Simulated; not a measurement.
# BSiH₃ (quintet): one geometry, many settings

What do other methods and options give for BSiH₃ (quintet) at this geometry, and how long do they take?

Program: an electronic-structure code, Gaussian basis. Level of theory: the settings change from run to run. These are calculated values, not measurements.

29 further runs of the same task are left out: 2 for a known fault of the program, 8 that didn't finish, 19 set aside as unsound or not needed.

### Step 1. The system

The geometry is a PBE0/def2-TZVP stationary point (not a proven minimum) of the parent state, kept for this charge and spin.

5 atoms, charge 0, spin multiplicity 5.

Atoms are counted from 1 here; the program's logs count them from 0.

Bond lengths: Si1–B2 1.879 Å, Si1–H3 1.491 Å, Si1–H4 1.482 Å, B2–H5 1.185 Å. Angles: B2–Si1–H3 128.9°, B2–Si1–H4 121.6°, H3–Si1–H4 109.4°, Si1–B2–H5 143.8°.

### Step 2. CCSD(T) on ROHF/STO-3G

The input, in.yaml:

```yaml
crystal:
  periodic: [false, false, false]
  atoms:
    - {symbol: Si, position_ang: [0.000000, 0.028764, 0.511008]}
    - {symbol: B, position_ang: [0.000000, -0.129527, -1.361590]}
    - {symbol: H, position_ang: [0.000000, 1.263163, 1.346633]}
    - {symbol: H, position_ang: [0.000000, -1.163262, 1.392206]}
    - {symbol: H, position_ang: [0.000000, 0.487893, -2.373513]}
basis:
  gaussian: {orbitals: STO-3G}
magnetization: {spin_polarized: false, initial_magnetization: 4}
correlation: {method: ccsd_t, electrons: outside_noble_gas}
output: {forces: true}
```

On the command line:

```
$ dft run in.yaml --threads 1 --pin off --events-out ev --progress --plain --max-ram 2393MiB
```

Output, shortened:

```text
Functional definition: HF
  name "HF"
  cite "Fock, Z. Phys. 61, 126 (1930) doi:10.1007/BF01340294"
  parent pbe
[...]
194 factors; integrals over basis functions are off by at most 3.1e-5 eV
[...]
mean field -8471.08406693 eV, -311.3065975526 hartree, gradient 1.5e-6 eV, S^2 6.000000; 1 other end points of the search recorded, 0 dependent functions left out
6 core orbitals not correlated: weight in the atoms' cores, before any rotation towards them, 0.999 or more for the frozen orbitals, at most 0.000 for the correlated occupied ones
reference -8471.08406693 eV, -311.3065975526 hartree; 7, 3 occupied and 4, 8 virtual orbitals, 194 factors
second order -1.20335735 eV of doubles, -0.01995889 eV of singles
cycle   1  -1.67929213 eV  change   -4.6e-1 eV  update   6.5e-2
[...]
cycle  13  -2.03476481 eV  change    2.1e-6 eV  update   1.7e-6
perturbative correction -0.01980033 eV, -0.0007276487 hartree
[...]
Total energy: -8473.13863207 eV, -311.3821014290 hartree
Atom 0 at     0.000000     0.028764     0.511008 Å, force     0.000000     2.065014     5.883141 eV/Å
Atom 1 at     0.000000    -0.129527    -1.361590 Å, force    -0.000000    -3.142767    -4.839557 eV/Å
Atom 2 at     0.000000     1.263163     1.346633 Å, force     0.000000    -0.347158    -0.754014 eV/Å
Atom 3 at     0.000000    -1.163262     1.392206 Å, force    -0.000000     0.017987    -1.120576 eV/Å
Atom 4 at     0.000000     0.487893    -2.373513 Å, force    -0.000000     1.406923     0.831006 eV/Å
Dipole moment:    -0.000000     0.032150     0.460321 e Å
```

Run time: 0.36 s. Hardware: 1 thread of Arm Neoverse V1, shared host.

From the report: correlation -2.0546 eV; T1 0.017; largest double amplitude 0.07.

### Step 3. NEVPT2(6,6)/cc-pVDZ

Changes to in.yaml since step 2:

```diff
@@ -9,5 +9,5 @@
 basis:
-  gaussian: {orbitals: STO-3G}
+  gaussian: {orbitals: cc-pVDZ}
 magnetization: {spin_polarized: false, initial_magnetization: 4}
-correlation: {method: ccsd_t, electrons: outside_noble_gas}
+correlation: {method: sc_nevpt2, electrons: valence, active_space: {window: {electrons: 6, orbitals: 6}}}
 output: {forces: true}
```

Same command.

Output, shortened:

```text
Functional definition: HF
  name "HF"
  cite "Fock, Z. Phys. 61, 126 (1930) doi:10.1007/BF01340294"
  parent pbe
[...]
446 factors; integrals over basis functions are off by at most 1.2e-3 eV
[...]
mean field -8572.57132892 eV, -315.0361856401 hartree, gradient 3.0e-6 eV, S^2 6.000000; 2 other end points of the search recorded, 0 dependent functions left out
reference -8572.57132892 eV, -315.0361856401 hartree; 13, 9 occupied and 34, 38 virtual orbitals, 446 factors
state -8573.07747169 eV, -315.0547860439 hartree
state -8573.07747169 eV, -315.0547860439 hartree; corrected -8576.41871166 eV, -315.1775743482 hartree
state -8573.05002928 eV, -315.0537775541 hartree
state -8573.05002928 eV, -315.0537775541 hartree; corrected -8576.36865350 eV, -315.1757347447 hartree
state -8573.07747169 eV, -315.0547860439 hartree; corrected -8576.41871166 eV, -315.1775743482 hartree
[...]
Total energy: -8576.41871166 eV, -315.1775743482 hartree
Atom 0 at     0.000000     0.028764     0.511008 Å, force     0.000000     1.425710     4.768633 eV/Å
Atom 1 at     0.000000    -0.129527    -1.361590 Å, force     0.000000    -2.571851    -2.892907 eV/Å
Atom 2 at     0.000000     1.263163     1.346633 Å, force    -0.000000     0.212225    -0.488030 eV/Å
Atom 3 at     0.000000    -1.163262     1.392206 Å, force     0.000000    -0.495325    -0.736371 eV/Å
Atom 4 at     0.000000     0.487893    -2.373513 Å, force    -0.000000     1.429241    -0.651324 eV/Å
Dipole moment:     0.000000     0.097781     0.192651 e Å
```

Run time: 1.9 s. Hardware: 1 thread of Arm Neoverse V1, shared host.

From the report: 20 determinants; active occupations 1.97, 1.00, 1.00, 1.00, 1.00, 0.03.

### Step 4. CASSCF(4,5)/cc-pVDZ

Changes to in.yaml since step 3:

```diff
@@ -9,5 +9,6 @@
 basis:
-  gaussian: {orbitals: cc-pVDZ}
+  gaussian: {orbitals: cc-pVDZ, point_charges: [{charge: 1.00, position_ang: [2.900, -0.357, 0.155]}]}
 magnetization: {spin_polarized: false, initial_magnetization: 4}
-correlation: {method: sc_nevpt2, electrons: valence, active_space: {window: {electrons: 6, orbitals: 6}}}
+correlation: {active_space: {window: {electrons: 4, orbitals: 5}, states: [{multiplicity: 5, weights: [1, 1]}], root: 1}}
+scf: {lower_state_search: light}
 output: {forces: true}
```

The command is unchanged.

Output, shortened:

```text
Functional definition: HF
  name "HF"
  cite "Fock, Z. Phys. 61, 126 (1930) doi:10.1007/BF01340294"
  parent pbe
[...]
878 factors; integrals over basis functions are off by at most 1.9e-7 eV
[...]
mean field -8573.09446858 eV, -315.0554106683 hartree, gradient 3.7e-6 eV, S^2 6.000000; 2 other end points of the search recorded, 0 dependent functions left out
reference -8573.09446858 eV, -315.0554106683 hartree; 13, 9 occupied and 34, 38 virtual orbitals, 878 factors
state -8572.94454588 eV, -315.0499011105 hartree
state -8570.24065767 eV, -314.9505350514 hartree
[...]
Total energy: -8570.24065767 eV, -314.9505350514 hartree
Atom 0 at     0.000000     0.028764     0.511008 Å, force    -2.027474     1.176529     4.860943 eV/Å
Atom 1 at     0.000000    -0.129527    -1.361590 Å, force     0.235915    -0.681190    -6.031144 eV/Å
Atom 2 at     0.000000     1.263163     1.346633 Å, force     0.760710     0.993097     0.203747 eV/Å
Atom 3 at     0.000000    -1.163262     1.392206 Å, force     1.126185    -1.776079     1.172499 eV/Å
Atom 4 at     0.000000     0.487893    -2.373513 Å, force     0.343072     0.326997    -0.327688 eV/Å
Dipole moment:    -0.290639     0.180505    -0.392416 e Å
```

Run time: 1.7 s. Hardware: 1 thread of Arm Neoverse V1, shared host.

From the report: 5 determinants; active occupations (of the averaged states) 1.00, 1.00, 1.00, 0.50, 0.50.

### Step 5. CCSD/cc-pVDZ

The input, in.yaml:

```yaml
crystal:
  periodic: [false, false, false]
  atoms:
    - {symbol: Si, position_ang: [0.000000, 0.028764, 0.511008]}
    - {symbol: B, position_ang: [0.000000, -0.129527, -1.361590]}
    - {symbol: H, position_ang: [0.000000, 1.263163, 1.346633]}
    - {symbol: H, position_ang: [0.000000, -1.163262, 1.392206]}
    - {symbol: H, position_ang: [0.000000, 0.487893, -2.373513]}
basis:
  gaussian: {orbitals: cc-pVDZ}
magnetization: {spin_polarized: false, initial_magnetization: 4}
hamiltonian: {xc: {name: B3LYP}}
correlation: {method: ccsd, electrons: valence}
scf: {lower_state_search: off}
```

The command is unchanged.

Output, shortened:

```text
Functional definition: B3LYP
  name "B3LYP"
  cite "Stephens, Devlin, Chabalowski & Frisch, J. Phys. Chem. 98, 11623 (1994) doi:10.1021/j100096a001"
  cite "Becke, Phys. Rev. A 38, 3098 (1988) doi:10.1103/PhysRevA.38.3098"
  cite "Lee, Yang & Parr, Phys. Rev. B 37, 785 (1988) doi:10.1103/PhysRevB.37.785"
  cite "Vosko, Wilk & Nusair, Can. J. Phys. 58, 1200 (1980) doi:10.1139/p80-159"
[...]
446 factors; integrals over basis functions are off by at most 1.2e-3 eV
[...]
mean field -8593.49157886 eV, -315.8049906455 hartree, gradient 5.1e-6 eV, S^2 6.000000; 0 other end points of the search recorded, 0 dependent functions left out
6 core orbitals not correlated: weight in the atoms' cores, before any rotation towards them, 1.000 or more for the frozen orbitals, at most 0.000 for the correlated occupied ones
reference -8572.08881344 eV, -315.0184535235 hartree; 7, 3 occupied and 34, 38 virtual orbitals, 446 factors
second order -4.18451305 eV of doubles, -0.26565027 eV of singles
cycle   1  -5.08244242 eV  change   -6.4e-1 eV  update   6.4e-2
[...]
cycle  13  -5.33387825 eV  change    7.7e-6 eV  update   6.1e-6
Total energy: -8577.42269169 eV, -315.2144699338 hartree
Checks for a lower state left out: stability, starts, cluster_reference, orbital_swaps, neighbouring_geometries, increment
```

Wall time 1.4 s (1 thread of Arm Neoverse V1, shared host).

From the report: correlation -5.3339 eV; T1 0.026; largest double amplitude 0.06. The orbitals are Kohn-Sham ones, so correlation energy and T1 don't compare with those on Hartree-Fock orbitals.

### Step 6. BCCD on UHF/cc-pVDZ

Changes to in.yaml since step 5:

```diff
@@ -10,5 +10,3 @@
   gaussian: {orbitals: cc-pVDZ}
-magnetization: {spin_polarized: false, initial_magnetization: 4}
-hamiltonian: {xc: {name: B3LYP}}
-correlation: {method: ccsd, electrons: valence}
-scf: {lower_state_search: off}
+magnetization: {spin_polarized: true, initial_magnetization: 4}
+correlation: {method: bccd, electrons: valence}
```

Same command.

Output, shortened:

```text
Functional definition: HF
  name "HF"
  cite "Fock, Z. Phys. 61, 126 (1930) doi:10.1007/BF01340294"
  parent pbe
[...]
446 factors; integrals over basis functions are off by at most 1.2e-3 eV
[...]
mean field -8572.66548836 eV, -315.0396459359 hartree, gradient 4.2e-6 eV, S^2 6.012036; 3 other end points of the search recorded, 0 dependent functions left out
determinant -8572.66548836 eV, -315.0396459359 hartree, with singles and doubles -8577.50050215 eV, -315.2173294152 hartree
determinant -8570.84923589 eV, -314.9728998885 hartree, with singles and doubles -8575.79428962 eV, -315.1546272613 hartree
determinant -8570.23891731 eV, -314.9504710945 hartree, with singles and doubles -8575.19670578 eV, -315.1326664603 hartree
6 core orbitals not correlated: weight in the atoms' cores, before any rotation towards them, 1.000 or more for the frozen orbitals, at most 0.000 for the correlated occupied ones
reference -8572.66548836 eV, -315.0396459359 hartree; 7, 3 occupied and 34, 38 virtual orbitals, 446 factors
second order -3.72244165 eV of doubles, -0.00000000 eV of singles
cycle   1  -4.84045875 eV  change   -5.4e-3 eV  update   1.8e-2
[...]
cycle  12  -4.82902864 eV  change   -3.4e-7 eV  update   9.0e-6
Total energy: -8577.49451700 eV, -315.2171094653 hartree
```

Wall time 2.3 s (1 thread of Arm Neoverse V1, shared host).

From the report: ⟨S²⟩ of the determinant 6.012 (pure quintet: 6.00); correlation -4.8290 eV; largest double amplitude 0.06.

### Step 7. CASCI(8,6)/STO-3G

Changes to in.yaml since step 6:

```diff
@@ -9,4 +9,5 @@
 basis:
-  gaussian: {orbitals: cc-pVDZ}
-magnetization: {spin_polarized: true, initial_magnetization: 4}
-correlation: {method: bccd, electrons: valence}
+  gaussian: {orbitals: STO-3G, point_charges: [{charge: 0.50, position_ang: [3.453, -0.522, -0.739]}]}
+magnetization: {spin_polarized: false, initial_magnetization: 4}
+correlation: {active_space: {window: {electrons: 8, orbitals: 6}, fixed_orbitals: true, states: [{multiplicity: 5, weights: [1, 0.5]}], root: 0}}
+accuracy: high
```

Same command.

Output:

```text
Functional definition: HF
  name "HF"
  cite "Fock, Z. Phys. 61, 126 (1930) doi:10.1007/BF01340294"
  parent pbe
  exchange = exact_x
  correlation = 0
286 factors; integrals over basis functions are off by at most 1.4e-8 eV
mean field evaluation 1: about -8469.5002 eV, gradient 1.1e1 eV
mean field evaluation 2: about -8469.5265 eV, gradient 1.1e1 eV
mean field evaluation 4: about -8471.0390 eV, gradient 1.1e0 eV
mean field evaluation 8: about -8471.0817 eV, gradient 4.7e-2 eV
mean field evaluation 16: about -8470.3550 eV, gradient 1.1e1 eV
mean field -8471.08169942 eV, -311.3065105481 hartree, gradient 2.3e-8 eV, S^2 6.000000; 1 other end points of the search recorded, 0 dependent functions left out
reference -8471.08169942 eV, -311.3065105481 hartree; 13, 9 occupied and 4, 8 virtual orbitals, 286 factors
state -8471.08194653 eV, -311.3065196296 hartree
state -8466.94562835 eV, -311.1545127398 hartree
Total energy: -8471.08194653 eV, -311.3065196296 hartree
```

Wall time 0.12 s (1 thread of Arm Neoverse V1, shared host).

From the report: 15 determinants; active occupations (of the averaged states) 2.00, 1.67, 1.33, 1.00, 1.00, 1.00.

### Step 8. HF/cc-pVDZ

The input, in.yaml:

```yaml
crystal:
  periodic: [false, false, false]
  atoms:
    - {symbol: Si, position_ang: [0.000000, 0.028764, 0.511008]}
    - {symbol: B, position_ang: [0.000000, -0.129527, -1.361590]}
    - {symbol: H, position_ang: [0.000000, 1.263163, 1.346633]}
    - {symbol: H, position_ang: [0.000000, -1.163262, 1.392206]}
    - {symbol: H, position_ang: [0.000000, 0.487893, -2.373513]}
basis:
  gaussian: {orbitals: cc-pVDZ}
magnetization: {spin_polarized: false, initial_magnetization: 4}
hamiltonian: {xc: hf}
output: {forces: true, orbitals: {seedname: orbitals}}
```

The command is unchanged.

Output, shortened:

```text
Functional definition: HF
  name "HF"
  cite "Fock, Z. Phys. 61, 126 (1930) doi:10.1007/BF01340294"
  parent pbe
[...]
446 factors; integrals over basis functions are off by at most 1.2e-3 eV
[...]
mean field -8572.57132892 eV, -315.0361856401 hartree, gradient 4.3e-5 eV, S^2 6.000000; 2 other end points of the search recorded, 0 dependent functions left out
[...]
reference -8572.57132892 eV, -315.0361856401 hartree; 13, 9 occupied and 34, 38 virtual orbitals, 446 factors
Total energy: -8572.57132892 eV, -315.0361856401 hartree
Atom 0 at     0.000000     0.028764     0.511008 Å, force    -0.000000     1.468507     5.903713 eV/Å
Atom 1 at     0.000000    -0.129527    -1.361590 Å, force     0.000000    -2.064920    -4.672603 eV/Å
Atom 2 at     0.000000     1.263163     1.346633 Å, force    -0.000000     0.137930    -0.621760 eV/Å
Atom 3 at     0.000000    -1.163262     1.392206 Å, force    -0.000000    -0.376952    -0.937323 eV/Å
Atom 4 at     0.000000     0.487893    -2.373513 Å, force    -0.000000     0.835435     0.327974 eV/Å
Dipole moment:     0.000000     0.061523     0.284902 e Å
```

It took 0.69 s on 1 thread of Arm Neoverse V1, shared host.

### Step 9. CCSD(T)/6-31G

Changes to in.yaml since step 8:

```diff
@@ -9,5 +9,6 @@
 basis:
-  gaussian: {orbitals: cc-pVDZ}
+  gaussian: {orbitals: 6-31G}
 magnetization: {spin_polarized: false, initial_magnetization: 4}
-hamiltonian: {xc: hf}
-output: {forces: true, orbitals: {seedname: orbitals}}
+hamiltonian: {xc: {name: PBE0}}
+correlation: {method: ccsd_t, electrons: all, diis_vectors: 1}
+output: {forces: true}
```

Same command.

Output, shortened:

```text
Functional definition: PBE0
  name "PBE0"
  cite "Adamo & Barone, J. Chem. Phys. 110, 6158 (1999) doi:10.1063/1.478522"
  cite "Perdew, Burke & Ernzerhof, Phys. Rev. Lett. 77, 3865 (1996) doi:10.1103/PhysRevLett.77.3865"
  parent pbe
[...]
362 factors; integrals over basis functions are off by at most 2.5e-4 eV
[...]
mean field -8586.98874674 eV, -315.5660159726 hartree, gradient 2.9e-6 eV, S^2 6.000000; 0 other end points of the search recorded, 0 dependent functions left out
[...]
reference -8570.27665744 eV, -314.9518580189 hartree; 13, 9 occupied and 15, 19 virtual orbitals, 362 factors
second order -2.30132201 eV of doubles, -0.22623861 eV of singles
cycle   1  -3.01972833 eV  change   -5.0e-1 eV  update   6.6e-2
[...]
cycle  23  -3.30955637 eV  change    1.8e-8 eV  update   8.2e-7
perturbative correction -0.06452328 eV, -0.0023711868 hartree
[...]
Total energy: -8573.65073710 eV, -315.0758531591 hartree
Atom 0 at     0.000000     0.028764     0.511008 Å, force     0.000000     1.766769     4.733700 eV/Å
Atom 1 at     0.000000    -0.129527    -1.361590 Å, force    -0.000000    -3.013674    -3.989395 eV/Å
Atom 2 at     0.000000     1.263163     1.346633 Å, force    -0.000000     0.648275    -0.037660 eV/Å
Atom 3 at     0.000000    -1.163262     1.392206 Å, force    -0.000000    -0.987253    -0.290754 eV/Å
Atom 4 at     0.000000     0.487893    -2.373513 Å, force     0.000000     1.585883    -0.415893 eV/Å
Dipole moment:    -0.000000     0.098632     0.276931 e Å
```

It took 4.5 s on 1 thread of Arm Neoverse V1, shared host.

From the report: correlation -3.3741 eV; T1 0.017; largest double amplitude 0.06. The orbitals are Kohn-Sham ones, so correlation energy and T1 don't compare with those on Hartree-Fock orbitals.

[end of part 1 of 2]
